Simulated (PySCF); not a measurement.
**methyl isopropyl ketone (C₅H₁₀O): NMR shifts at several levels of theory**

Aim: compute the NMR shifts of methyl isopropyl ketone (C₅H₁₀O) (`CC(=O)C(C)C`) at several levels, and see how far they spread and what each costs.

Programs: PySCF 2.14.0, with density-fitted response routines of our own. Each step states its level of theory. These are calculated values for one molecule in the gas phase, unless marked as measured. Atoms are numbered from 0 throughout.

**Experimental background.**

Pretsch, Buehlmann, Badertscher, Structure Determination of Organic Compounds, 4th ed. (2009) reports, for a solution: 13C shift of C3 against TMS 41.6 ppm; 13C shift of C4, C5 against TMS 18.2 ppm; 1H shift of H9 against TMS 2.58 ppm; 1H shift of H10, H11, H12, H13, H14, H15 against TMS 1.11 ppm.

The runs below are set against these values where they give the same quantity.

## Step 1: The molecule as given

16 atoms, charge 0, multiplicity 1; geometry from: MMFF94s. The atoms were then displaced at random by about 0.03 Å, so the start is not that level's minimum.

Bonds of the start (Å): C0–C1 1.54, C1–O2 1.21, C1–C3 1.43, C3–C4 1.62, C3–C5 1.57, C0–H6 1.10, C0–H7 1.17, C0–H8 1.02, C3–H9 1.04, C4–H10 1.15, C4–H11 1.05, C4–H12 1.03, C5–H13 1.12, C5–H14 1.06, C5–H15 1.12.

## Step 2: Optimising the geometry at PBE0-D3(BJ)/def2-SVP

The job: settings as JSON, then the geometry in Å.

```
{"job": {"xc": "PBE0", "basis": "def2-SVP", "d3": "d3bj", "grid": 1, "shake": 0.03, "kind": "geom"}, "charge": 0, "multiplicity": 1}
C      2.197860     0.222880    -0.087430
C      0.892880    -0.483050     0.315760
O      0.924920    -1.363490     1.146610
C     -0.312290    -0.062730    -0.337350
C     -1.434640    -1.227840    -0.280530
C     -0.969090     1.203510     0.330310
H      2.261290     0.265670    -1.187500
H      2.112910     1.348970     0.231930
H      3.021130    -0.145580     0.395530
H     -0.222210     0.124310    -1.356370
H     -1.713940    -1.451740     0.815400
H     -2.330290    -0.941460    -0.758330
H     -1.108290    -2.088720    -0.732510
H     -1.960510     1.495040    -0.090970
H     -0.274170     1.994480     0.229380
H     -1.119900     1.075800     1.432500
```

The run is started by

```
$ OMP_NUM_THREADS=1 python probes_run.py task.json out
```

The driver reads the jobs from task.json and runs them one after another.

Log:

```text
step   0  E = -271.23866825  max force = 0.114141
step   1  E = -271.26913120  max force = 0.021072
step   2  E = -271.27190841  max force = 0.006921
step   3  E = -271.27180356  max force = 0.007396
step   4  E = -271.27216107  max force = 0.003510
step   5  E = -271.27224847  max force = 0.000550
step   6  E = -271.27226909  max force = 0.000597
step   7  E = -271.27232966  max force = 0.001073
step   8  E = -271.27239267  max force = 0.001106
step   9  E = -271.27242911  max force = 0.000448
step  10  E = -271.27244615  max force = 0.000311
step  11  E = -271.27245535  max force = 0.000618
step  12  E = -271.27246276  max force = 0.000633
step  13  E = -271.27246833  max force = 0.000284
optimisation converged
```

Wall time 87 s (1 thread of Intel Xeon Platinum 8488C, shared host); peak memory 0.58 GiB.

The steps of the relaxation: (the energy doesn't fall at every step)

| step | energy from step 0 (eV) | largest force component (eV/Å) |
| --- | --- | --- |
| 0 | 0.0000 | 5.8694 |
| 1 | -0.8289 | 1.0836 |
| 2 | -0.9045 | 0.3559 |
| 3 | -0.9017 | 0.3803 |
| 4 | -0.9114 | 0.1805 |
| 5 | -0.9138 | 0.0283 |
| 6 | -0.9143 | 0.0307 |
| 7 | -0.9160 | 0.0552 |
| 8 | -0.9177 | 0.0569 |
| 9 | -0.9187 | 0.0230 |
| 10 | -0.9191 | 0.0160 |
| 11 | -0.9194 | 0.0318 |
| 12 | -0.9196 | 0.0326 |
| 13 | -0.9197 | 0.0146 |

Distances of close pairs at the start and the end, largest changes first:

| bond | before (Å) | after (Å) | change (Å) |
| --- | --- | --- | --- |
| C3–C4 | 1.619 | 1.520 | -0.099 |
| C1–C3 | 1.434 | 1.525 | +0.091 |
| C4–H12 | 1.026 | 1.100 | +0.075 |
| C0–H8 | 1.023 | 1.097 | +0.074 |
| C0–H7 | 1.174 | 1.100 | -0.074 |
| C3–H9 | 1.040 | 1.105 | +0.065 |
| C4–H10 | 1.153 | 1.100 | -0.053 |
| C4–H11 | 1.055 | 1.100 | +0.045 |

The final coordinates are the input of the step that follows.

| at the end point | value |
| --- | --- |
| point group (found at 0.08 Å tolerance) | C1 |
| rotational constants (GHz, main isotopes) | 4.765, 2.868, 2.239 |
| dipole moment (D) | 2.69 |

## Step 3: Shielding tensors: WP04/pcSseg-1

The job: settings as JSON, then the geometry in Å.

```
{"job": {"kind": "nmr", "xc": "WP04", "basis": "pcSseg-1", "pop": false}, "charge": 0, "multiplicity": 1}
C      2.139777     0.149985    -0.206231
C      0.882250    -0.507451     0.306070
O      0.915864    -1.362443     1.158347
C     -0.436045    -0.034623    -0.296757
C     -1.494146    -1.122566    -0.219370
C     -0.876934     1.236302     0.437919
H      2.370298    -0.261885    -1.202991
H      2.014339     1.235742    -0.329731
H      2.978360    -0.064478     0.467992
H     -0.245348     0.231810    -1.351991
H     -1.636544    -1.437889     0.824290
H     -2.455659    -0.763749    -0.615932
H     -1.197008    -2.013385    -0.792736
H     -1.810149     1.626392     0.004494
H     -0.122295     2.035662     0.381406
H     -1.061100     1.018626     1.501652
```

With the program's defaults for keys left out, this is: GIAO WP04/pcSseg-1 NMR shielding, non-relativistic, gas phase.

Log:

```text
coarse grid: 12720 points
cycle   1  E = -278.0379152301  dE =  4.865e-01  |g| = 1.155e+00  |ddm| = 3.416e+00
cycle   2  E = -277.1401400552  dE =  8.978e-01  |g| = 2.336e+00  |ddm| = 3.813e+00
cycle   3  E = -278.2628414923  dE = -1.123e+00  |g| = 4.166e-01  |ddm| = 3.355e+00
cycle   4  E = -278.3008696572  dE = -3.803e-02  |g| = 1.184e-01  |ddm| = 3.923e-01
cycle   5  E = -278.3040783661  dE = -3.209e-03  |g| = 2.432e-02  |ddm| = 9.846e-02
cycle   6  E = -278.3042007299  dE = -1.224e-04  |g| = 8.985e-03  |ddm| = 2.467e-02
cycle   7  E = -278.3042189756  dE = -1.825e-05  |g| = 1.864e-03  |ddm| = 9.040e-03
cycle   8  E = -278.3042196446  dE = -6.690e-07  |g| = 4.810e-04  |ddm| = 1.802e-03
final grid: 120968 points
cycle   9  E = -278.3737255904  dE = -4.530e-05  |g| = 1.151e-02  |ddm| = 2.984e-02
cycle  10  E = -278.3736442882  dE =  8.130e-05  |g| = 2.330e-02  |ddm| = 2.323e-02
cycle  11  E = -278.3737518577  dE = -1.076e-04  |g| = 3.928e-03  |ddm| = 1.750e-02
cycle  12  E = -278.3737549740  dE = -3.116e-06  |g| = 2.293e-04  |ddm| = 2.765e-03
cycle  13  E = -278.3737549829  dE = -8.940e-09  |g| = 1.353e-04  |ddm| = 3.816e-04
cycle  14  E = -278.3737549873  dE = -4.383e-09  |g| = 2.540e-05  |ddm| = 1.315e-04
cycle  15  E = -278.3737549875  dE = -1.430e-10  |g| = 6.126e-06  |ddm| = 2.429e-05
converged SCF energy = -278.3737549875

GIAO shielding tensors (ppm)
atom      isotropic    diamagn.    paramagn.     s11        s22        s33       span
  0 C      142.255     252.599    -110.344    121.039    131.529    174.197     53.158
  1 C      -44.741     253.111    -297.852   -132.938    -86.136     84.850    217.788
  2 O     -316.242     404.002    -720.244   -874.302   -425.015    350.591   1224.893
  3 C      127.545     252.723    -125.178    111.809    121.145    149.681     37.872
  4 C      153.193     247.216     -94.024    142.315    147.670    169.592     27.277
  5 C      149.495     249.042     -99.547    135.869    141.743    170.873     35.004
  6 H       29.633      29.774      -0.140     26.868     28.548     33.484      6.616
  7 H       29.179      31.584      -2.405     25.811     30.341     31.383      5.572
  8 H       29.711      28.692       1.019     26.570     28.061     34.503      7.933
  9 H       29.402      34.767      -5.365     26.000     29.266     32.942      6.942
 10 H       29.974      31.022      -1.048     26.742     28.331     34.849      8.107
 11 H       30.941      29.934       1.007     27.109     29.253     36.461      9.352
 12 H       30.662      30.366       0.296     26.932     28.221     36.833      9.901
 13 H       30.456      30.451       0.005     26.981     28.421     35.966      8.985
 14 H       30.348      31.702      -1.355     26.266     29.326     35.451      9.184
 15 H       30.701      31.470      -0.769     27.384     29.129     35.589      8.205
```

Run time: 14 s. Hardware: 1 thread of Intel Xeon Platinum 8488C, shared host; peak memory 0.81 GiB.

Shifts follow as δ = σ(reference) − σ, with reference shieldings (ppm) from runs at the same level and on the same kind of geometry: 1H TMS 31.56, 13C TMS 172.4, 17O H2O 317.5. The references are single molecules in the gas phase, so shifts against H2O, NH3, PH3, H3PO4 or CFCl3 are not on the usual liquid scales and can be off by tens of ppm. Atoms listed in one row are averaged.

| atoms | environment | σ (ppm) | δ (ppm) | measured |
| --- | --- | --- | --- | --- |
| C1 | ketone carbonyl carbon | -44.7 | 217.2 | – |
| C3 | sp3 CH α to a carbonyl | 127.5 | 44.9 | 41.6 |
| C0 | methyl carbon α to a carbonyl | 142.3 | 30.2 | – |
| C4, C5 | methyl carbon | 151.3 | 21.1 | 18.2 |
| H9 | hydrogen on an sp3 CH α to a carbonyl | 29.40 | 2.16 | 2.58 |
| H6, H7, H8 | hydrogen on a methyl carbon α to a carbonyl | 29.51 | 2.06 | – |
| H10, H11, H12, H13, H14, H15 | hydrogen on a methyl carbon | 30.51 | 1.05 | 1.11 |
| O2 | ketone oxygen | -316.2 | 633.8 | – |

Measured data from: solution, not stated per compound (mostly CDCl3 or CCl4); Pretsch, Buehlmann, Badertscher, Structure Determination of Organic Compounds, 4th ed. (2009), against TMS.

## Step 4: Shielding tensors: B97-2/pcSseg-1

The job, as its differences from that of step 3:

```diff
@@ -1,2 +1,2 @@
-{"job": {"kind": "nmr", "xc": "WP04", "basis": "pcSseg-1", "pop": false}, "charge": 0, "multiplicity": 1}
+{"job": {"kind": "nmr", "xc": "B97-2", "basis": "pcSseg-1", "pop": false}, "charge": 0, "multiplicity": 1}
 C      2.139777     0.149985    -0.206231
```

Level: GIAO B97-2/pcSseg-1 NMR shielding, non-relativistic, gas phase.

Log:

```text
coarse grid: 12720 points
cycle   1  E = -271.4696947110  dE =  5.203e-01  |g| = 8.285e-01  |ddm| = 3.324e+00
cycle   2  E = -271.0501092828  dE =  4.196e-01  |g| = 1.672e+00  |ddm| = 2.579e+00
cycle   3  E = -271.6033671181  dE = -5.533e-01  |g| = 1.978e-01  |ddm| = 2.057e+00
cycle   4  E = -271.6123586907  dE = -8.992e-03  |g| = 5.899e-02  |ddm| = 1.993e-01
cycle   5  E = -271.6131457078  dE = -7.870e-04  |g| = 1.130e-02  |ddm| = 5.203e-02
cycle   6  E = -271.6131714879  dE = -2.578e-05  |g| = 4.144e-03  |ddm| = 1.153e-02
cycle   7  E = -271.6131753120  dE = -3.824e-06  |g| = 8.219e-04  |ddm| = 4.388e-03
final grid: 120968 points
cycle   8  E = -271.6546245188  dE = -5.413e-05  |g| = 5.757e-03  |ddm| = 2.576e-02
cycle   9  E = -271.6546067321  dE =  1.779e-05  |g| = 1.137e-02  |ddm| = 1.367e-02
cycle  10  E = -271.6546303750  dE = -2.364e-05  |g| = 8.304e-04  |ddm| = 9.282e-03
cycle  11  E = -271.6546305184  dE = -1.434e-07  |g| = 2.071e-04  |ddm| = 7.632e-04
cycle  12  E = -271.6546305288  dE = -1.032e-08  |g| = 3.416e-05  |ddm| = 2.290e-04
cycle  13  E = -271.6546305291  dE = -3.018e-10  |g| = 5.683e-06  |ddm| = 4.344e-05
converged SCF energy = -271.6546305291

GIAO shielding tensors (ppm)
atom      isotropic    diamagn.    paramagn.     s11        s22        s33       span
  0 C      154.625     251.886     -97.260    132.131    144.436    187.309     55.178
  1 C      -27.334     250.749    -278.083   -113.159    -66.952     98.109    211.268
  2 O     -314.067     401.315    -715.381   -888.561   -413.615    359.977   1248.538
  3 C      141.983     251.045    -109.062    126.655    135.322    163.974     37.319
  4 C      165.453     246.197     -80.745    154.390    159.724    182.244     27.854
  5 C      161.656     247.826     -86.169    147.584    153.795    183.589     36.005
  6 H       29.420      29.422      -0.003     26.440     28.230     33.588      7.147
  7 H       28.886      30.824      -1.938     25.253     30.086     31.319      6.066
  8 H       29.560      28.806       0.754     26.240     27.646     34.793      8.553
  9 H       29.164      33.961      -4.797     25.424     28.985     33.082      7.658
 10 H       29.850      30.465      -0.615     26.401     28.061     35.087      8.685
 11 H       30.773      29.784       0.989     26.671     28.951     36.698     10.026
 12 H       30.493      29.941       0.552     26.344     27.898     37.236     10.892
 13 H       30.253      30.209       0.044     26.532     28.046     36.182      9.651
 14 H       30.101      30.903      -0.802     25.703     28.966     35.635      9.932
 15 H       30.583      30.784      -0.201     27.088     28.853     35.807      8.719
```

Wall time 14 s (1 thread of Intel Xeon Platinum 8488C, shared host); peak memory 0.81 GiB.

Key values: δ C1 211.0, C3 41.7, C0 29.1, C4 20.1, H9 2.21, H6 2.09 ppm (means over like atoms).

## Step 5: NMR shieldings: BHandHLYP/pcSseg-1

The job, as its differences from that of step 4:

```diff
@@ -1,2 +1,2 @@
-{"job": {"kind": "nmr", "xc": "B97-2", "basis": "pcSseg-1", "pop": false}, "charge": 0, "multiplicity": 1}
+{"job": {"kind": "nmr", "xc": "BHandHLYP", "basis": "pcSseg-1", "pop": false}, "charge": 0, "multiplicity": 1}
 C      2.139777     0.149985    -0.206231
```

Level: GIAO BHandHLYP/pcSseg-1 NMR shielding, non-relativistic, gas phase.

Log:

```text
coarse grid: 12720 points
cycle   1  E = -271.4122226167  dE =  7.097e-01  |g| = 7.762e-01  |ddm| = 3.272e+00
cycle   2  E = -271.2769115370  dE =  1.353e-01  |g| = 1.199e+00  |ddm| = 1.720e+00
cycle   3  E = -271.5389981956  dE = -2.621e-01  |g| = 7.861e-02  |ddm| = 1.187e+00
cycle   4  E = -271.5402846269  dE = -1.286e-03  |g| = 4.253e-02  |ddm| = 8.986e-02
cycle   5  E = -271.5407397221  dE = -4.551e-04  |g| = 5.635e-03  |ddm| = 4.239e-02
cycle   6  E = -271.5407486303  dE = -8.908e-06  |g| = 2.495e-03  |ddm| = 8.788e-03
final grid: 120968 points
cycle   7  E = -271.5801455326  dE = -1.445e-05  |g| = 4.645e-03  |ddm| = 1.407e-02
cycle   8  E = -271.5801433107  dE =  2.222e-06  |g| = 5.993e-03  |ddm| = 7.427e-03
cycle   9  E = -271.5801503641  dE = -7.053e-06  |g| = 7.175e-04  |ddm| = 4.763e-03
cycle  10  E = -271.5801504700  dE = -1.060e-07  |g| = 1.639e-04  |ddm| = 5.461e-04
cycle  11  E = -271.5801504765  dE = -6.483e-09  |g| = 3.691e-05  |ddm| = 2.459e-04
cycle  12  E = -271.5801504769  dE = -3.736e-10  |g| = 1.564e-05  |ddm| = 5.849e-05
converged SCF energy = -271.5801504769

GIAO shielding tensors (ppm)
atom      isotropic    diamagn.    paramagn.     s11        s22        s33       span
  0 C      154.850     250.605     -95.755    132.185    144.330    188.034     55.850
  1 C      -33.310     250.308    -283.618   -127.426    -74.592    102.089    229.514
  2 O     -334.504     401.999    -736.502   -922.466   -449.873    368.827   1291.293
  3 C      142.997     249.819    -106.821    127.739    135.975    165.277     37.538
  4 C      165.935     245.232     -79.296    154.506    160.850    182.450     27.944
  5 C      162.565     246.889     -84.324    149.084    154.552    184.060     34.976
  6 H       29.531      29.314       0.218     26.501     28.227     33.867      7.366
  7 H       29.048      30.694      -1.646     25.374     30.189     31.581      6.207
  8 H       29.537      28.653       0.885     25.964     27.670     34.978      9.013
  9 H       29.386      33.835      -4.449     25.593     29.125     33.441      7.847
 10 H       29.859      30.326      -0.467     26.296     28.020     35.261      8.965
 11 H       30.814      29.769       1.044     26.559     28.935     36.946     10.387
 12 H       30.540      29.854       0.686     26.307     27.902     37.412     11.106
 13 H       30.334      30.187       0.146     26.487     28.070     36.443      9.956
 14 H       30.205      30.853      -0.648     25.678     29.027     35.910     10.232
 15 H       30.645      30.678      -0.033     27.017     28.879     36.039      9.022
```

It took 14 s on 1 thread of Intel Xeon Platinum 8488C, shared host; peak memory 0.81 GiB.

This run: δ C1 217.3, C3 41.0, C0 29.1, C4 19.7, H6 2.07, H9 2.06 ppm (means over like atoms).

[end of part 1 of 2]
